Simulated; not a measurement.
# O₂ (triplet): one geometry, many settings at distance O1–O2 = 1.421 Å

What do other methods and options give for O₂ (triplet) at this geometry, and how long do they take?

Computed with an electronic-structure code, Gaussian basis. Level: the settings change from run to run.

24 further runs of the same task are left out: 4 for a known fault of the program, 18 that didn't finish, 2 set aside as unsound or not needed.

**1. What is computed**

The geometry derives from a PBE0/def2-TZVP stationary point (not a proven minimum). One bond is set to the value named and the two fragments are kept rigid.

2 atoms, charge 0, spin multiplicity 3.

Atoms are counted from 1 here; the program's logs count them from 0.

Bond lengths: O1–O2 1.421 Å.

Geometry (Å):

```xyz
2
charge 0, multiplicity 3
O     0.00000    0.00000    0.00000
O     0.00000    0.00000    1.42100
```

**2. CCSD(T) on ROHF/6-31G**

Input file in.yaml:

```yaml
crystal:
  periodic: [false, false, false]
  atoms:
    - {symbol: O, position_ang: [0.000000, 0.000000, 0.000000]}
    - {symbol: O, position_ang: [0.000000, 0.000000, 1.421000]}
basis:
  gaussian: {orbitals: 6-31G, fitting: {mean_field: def2-universal-jkfit}}
magnetization: {spin_polarized: false, initial_magnetization: 2}
correlation: {method: ccsd_t, electrons: outside_noble_gas}
output: {forces: true}
```

Command:

```console
dft run in.yaml --threads 1 --pin off --events-out ev --progress --plain --max-ram 2393MiB
```

The log of the run (excerpt; [...] marks lines left out):

```text
Functional definition: HF
  name "HF"
  cite "Fock, Z. Phys. 61, 126 (1930) doi:10.1007/BF01340294"
  parent pbe
[...]
154 factors; integrals over basis functions are off by at most 3.8e-3 eV
[...]
mean field -4068.42962415 eV, -149.5120310070 hartree, gradient 1.8e-6 eV, S^2 2.000000; 8 other end points of the search recorded, 0 dependent functions left out
[...]
determinant -4068.42962415 eV, -149.5120310070 hartree, with singles and doubles -4075.41687426 eV, -149.7688077122 hartree
determinant -4067.33636349 eV, -149.4718544188 hartree, with singles and doubles -4075.32475709 eV, -149.7654224689 hartree
determinant -4066.97422383 eV, -149.4585460315 hartree, with singles and doubles -4072.15627825 eV, -149.6489830192 hartree
determinant -4068.42962415 eV, -149.5120310070 hartree, with singles and doubles -4075.46092489 eV, -149.7704265430 hartree
determinant -4067.33636349 eV, -149.4718544188 hartree, with singles and doubles -4075.32508993 eV, -149.7654347002 hartree
2 core orbitals not correlated: weight in the atoms' cores, before any rotation towards them, 1.000 or more for the frozen orbitals, at most 0.000 for the correlated occupied ones
reference -4067.33636349 eV, -149.4718544188 hartree; 7, 5 occupied and 9, 11 virtual orbitals, 154 factors
second order -9.05737951 eV of doubles, -0.32773090 eV of singles
cycle   1  -7.55991773 eV  change    7.0e-1 eV  update   7.9e-2
[...]
cycle  13  -7.98872702 eV  change    2.5e-7 eV  update   3.0e-7
perturbative correction -0.34314131 eV, -0.0126102106 hartree
WARN: these amplitudes may be one of several solutions (largest doubles amplitude 0.15, level shift 4.02 eV)
[...]
Total energy: -4075.66823182 eV, -149.7780449324 hartree
Atom 0 at     0.000000     0.000000     0.000000 Å, force     0.000000    -0.000000     4.201939 eV/Å
Atom 1 at     0.000000     0.000000     1.421000 Å, force    -0.000000     0.000000    -4.201939 eV/Å
Dipole moment:    -0.000000     0.000000     0.000000 e Å
```

Run time: 1.1 s. Hardware: 1 thread of Arm Neoverse V1, shared host.

From the report: correlation -8.3319 eV; T1 0.017; largest double amplitude 0.15. The report flags that the cluster equations may have other roots.

**3. CCSD/aug-cc-pVDZ**

Input file in.yaml:

```yaml
crystal:
  periodic: [false, false, false]
  atoms:
    - {symbol: O, position_ang: [0.000000, 0.000000, 0.000000]}
    - {symbol: O, position_ang: [0.000000, 0.000000, 1.421000]}
basis:
  gaussian: {orbitals: aug-cc-pVDZ}
magnetization: {spin_polarized: false, initial_magnetization: 2}
hamiltonian: {xc: {name: PBE}}
correlation: {method: ccsd, electrons: all}
output: {forces: true}
```

The command is unchanged.

The log of the run (excerpt; [...] marks lines left out):

```text
Functional definition: PBE
  name "PBE"
  cite "Perdew, Burke & Ernzerhof, Phys. Rev. Lett. 77, 3865 (1996) doi:10.1103/PhysRevLett.77.3865"
  parent pbe
[...]
442 factors; integrals over basis functions are off by at most 1.7e-3 eV
[...]
mean field -4086.44738846 eV, -150.1741716325 hartree, gradient 4.7e-7 eV, S^2 2.000000; 0 other end points of the search recorded, 0 dependent functions left out
[...]
reference -4068.72592179 eV, -149.5229197444 hartree; 9, 7 occupied and 37, 39 virtual orbitals, 442 factors
second order -13.16439970 eV of doubles, -0.76460417 eV of singles
cycle   1  -11.32342889 eV  change     1.7e0 eV  update   1.2e-1
[...]
cycle  11  -12.11549156 eV  change   -6.2e-7 eV  update   1.2e-6
WARN: these amplitudes may be one of several solutions (largest doubles amplitude 0.12, level shift 2.31 eV)
[...]
Total energy: -4080.84141335 eV, -149.9681558469 hartree
Atom 0 at     0.000000     0.000000     0.000000 Å, force    -0.000000     0.000000     8.378656 eV/Å
Atom 1 at     0.000000     0.000000     1.421000 Å, force     0.000000     0.000000    -8.378656 eV/Å
Dipole moment:     0.000000    -0.000000    -0.000000 e Å
```

Wall time 4.9 s (1 thread of Arm Neoverse V1, shared host).

From the report: correlation -12.1155 eV; T1 0.016; largest double amplitude 0.12. The orbitals are Kohn-Sham ones, so correlation energy and T1 don't compare with those on Hartree-Fock orbitals. The report flags that the cluster equations may have other roots.

**4. CISD/def2-TZVP**

Input file in.yaml:

```yaml
crystal:
  periodic: [false, false, false]
  atoms:
    - {symbol: O, position_ang: [0.000000, 0.000000, 0.000000]}
    - {symbol: O, position_ang: [0.000000, 0.000000, 1.421000]}
basis:
  gaussian: {orbitals: def2-TZVP}
magnetization: {spin_polarized: false, initial_magnetization: 2}
hamiltonian: {pseudopotentials: {relativity: none}}
correlation: {active_space: {ras: {orbitals: [7, 2, 53], electrons: 16, max_holes: 2, max_particles: 2}, fixed_orbitals: true}}
output: {forces: true}
```

Launched as before.

The log of the run (excerpt; [...] marks lines left out):

```text
Functional definition: HF
  name "HF"
  cite "Fock, Z. Phys. 61, 126 (1930) doi:10.1007/BF01340294"
  parent pbe
[...]
413 factors; integrals over basis functions are off by at most 1.1e-3 eV
[...]
mean field -4071.20404551 eV, -149.6139891114 hartree, gradient 8.7e-7 eV, S^2 2.000000; 8 other end points of the search recorded, 0 dependent functions left out
reference -4071.20404551 eV, -149.6139891114 hartree; 9, 7 occupied and 53, 55 virtual orbitals, 413 factors
state -4083.15844235 eV, -150.0533050920 hartree
[...]
Total energy: -4083.15844235 eV, -150.0533050920 hartree
Atom 0 at     0.000000     0.000000     0.000000 Å, force    -0.000000     0.000000     8.547879 eV/Å
Atom 1 at     0.000000     0.000000     1.421000 Å, force     0.000000    -0.000000    -8.547879 eV/Å
Dipole moment:    -0.000000     0.000000    -0.000000 e Å
```

Wall time 35 s (1 thread of Arm Neoverse V1, shared host); peak memory 0.49 GiB.

From the report: 293,566 determinants.

**5. CASSCF(2,8)/6-31G**

Input file in.yaml:

```yaml
crystal:
  periodic: [false, false, false]
  atoms:
    - {symbol: O, position_ang: [0.000000, 0.000000, 0.000000]}
    - {symbol: O, position_ang: [0.000000, 0.000000, 1.421000]}
basis:
  gaussian: {orbitals: 6-31G}
magnetization: {spin_polarized: false, initial_magnetization: 2}
correlation: {active_space: {window: {electrons: 2, orbitals: 8}, states: [{multiplicity: 3, weights: [1, 0.5, 1, 0.5]}]}}
accuracy: high
output: {forces: true}
```

The command is unchanged.

The log of the run (excerpt; [...] marks lines left out):

```text
Functional definition: HF
  name "HF"
  cite "Fock, Z. Phys. 61, 126 (1930) doi:10.1007/BF01340294"
  parent pbe
[...]
291 factors; integrals over basis functions are off by at most 3.4e-9 eV
[...]
mean field -4068.43132814 eV, -149.5120936273 hartree, gradient 2.5e-8 eV, S^2 2.000000; 7 other end points of the search recorded, 0 dependent functions left out
reference -4068.43132814 eV, -149.5120936273 hartree; 9, 7 occupied and 9, 11 virtual orbitals, 291 factors
state -4068.14187356 eV, -149.5014563678 hartree
state -4061.04082504 eV, -149.2404976478 hartree
state -4060.75433308 eV, -149.2299692625 hartree
state -4036.84726150 eV, -148.3514005867 hartree
an earlier search ended where averaged states of different weights were degenerate, so these states were given the mean of their weights and the orbitals were optimised with it; in the result, neighbours among these states lie up to 2.9e-1 eV apart
[...]
Total energy: -4059.30395763 eV, -149.1766689480 hartree
Atom 0 at     0.000000     0.000000     0.000000 Å, force     0.000000     0.000000    -1.229215 eV/Å
Atom 1 at     0.000000     0.000000     1.421000 Å, force    -0.000000    -0.000000     1.229215 eV/Å
Dipole moment:    -0.000000    -0.000000    -0.032102 e Å
```

Wall time 1.2 s (1 thread of Arm Neoverse V1, shared host).

From the report: 64 determinants; active occupations (of the averaged states) 0.75, 0.58, 0.50, 0.17, 0.00, 0.00, 0.00, 0.00.

**6. CCSDT(Q) on UHF/cc-pVDZ**

Input file in.yaml:

```yaml
crystal:
  periodic: [false, false, false]
  atoms:
    - {symbol: O, position_ang: [0.000000, 0.000000, 0.000000]}
    - {symbol: O, position_ang: [0.000000, 0.000000, 1.421000]}
basis:
  gaussian: {orbitals: cc-pVDZ}
magnetization: {spin_polarized: true, initial_magnetization: 2}
correlation: {method: ccsdt_q, electrons: outside_noble_gas, diis_vectors: 1}
```

The command is unchanged.

The log of the run (excerpt; [...] marks lines left out):

```text
Functional definition: HF
  name "HF"
  cite "Fock, Z. Phys. 61, 126 (1930) doi:10.1007/BF01340294"
  parent pbe
[...]
431 factors; integrals over basis functions are off by at most 2.3e-7 eV
[...]
mean field -4070.11388765 eV, -149.5739265489 hartree, gradient 2.6e-6 eV, S^2 2.017076; 9 other end points of the search recorded, 0 dependent functions left out
determinant -4070.11388765 eV, -149.5739265489 hartree, with singles and doubles -4079.92890338 eV, -149.9346217241 hartree
determinant -4069.39678640 eV, -149.5475735639 hartree, with singles and doubles -4079.91263782 eV, -149.9340239757 hartree
determinant -4068.54831291 eV, -149.5163927385 hartree, with singles and doubles -4076.81955471 eV, -149.8203552680 hartree
determinant -4070.11388765 eV, -149.5739265489 hartree, with singles and doubles -4079.94175746 eV, -149.9350941027 hartree
determinant -4069.39678640 eV, -149.5475735639 hartree, with singles and doubles -4079.91348684 eV, -149.9340551768 hartree
2 core orbitals not correlated: weight in the atoms' cores, before any rotation towards them, 1.000 or more for the frozen orbitals, at most 0.000 for the correlated occupied ones
reference -4070.11388765 eV, -149.5739265489 hartree; 7, 5 occupied and 19, 21 virtual orbitals, 431 factors
second order -8.51577114 eV of doubles, -0.00000000 eV of singles
cycle   1  -8.62713422 eV  change   -1.1e-1 eV  update   1.4e-1
[...]
cycle   2  -10.25954061 eV  change   -4.2e-7 eV  update   9.0e-8
perturbative correction -0.12101352 eV, -0.0044471649 hartree
Total energy: -4080.49444178 eV, -149.9554048770 hartree
```

Wall time 31 s (1 thread of Arm Neoverse V1, shared host); peak memory 0.44 GiB.

From the report: ⟨S²⟩ of the determinant 2.017 (pure triplet: 2.00); correlation -10.3806 eV; T1 0.111; largest double amplitude 0.24.

**7. All runs side by side**

Where basis and cores are those of an earlier FCI/6-31G run (-4075.8088 eV), and the state is the same kind, the miss against it is given. † marks a result that the program doubts.

| level | correlated | functions | energy (eV) | from FCI (meV) | time |
| --- | --- | --- | --- | --- | --- |
| CCSD(T) on ROHF/6-31G † | outside noble gas | 18 | -4075.6682 | 140.5 | 1.1 s |
| CCSD/aug-cc-pVDZ (on PBE orbitals) † | all | 46 | -4080.8414 |  | 4.9 s |
| CISD/def2-TZVP | all | 62 | -4083.1584 |  | 35 s |
| CASSCF(2,8)/6-31G (mean of several states) |  | 18 | -4059.3040 |  | 1.2 s |
| CCSDT(Q) on UHF/cc-pVDZ | outside noble gas | 28 | -4080.4944 |  | 31 s |

**8. What came out**

```
quantity                           value
    runs                               5
quickest  CCSD(T) on ROHF/6-31G †, 1.1 s
 slowest            CISD/def2-TZVP, 35 s
```

In words: Total energies in different bases, with other cores or another treatment of relativity can't be set against each other. CISD/def2-TZVP took 33 times as long as CCSD(T) on ROHF/6-31G †; the jobs differ in more than the method.
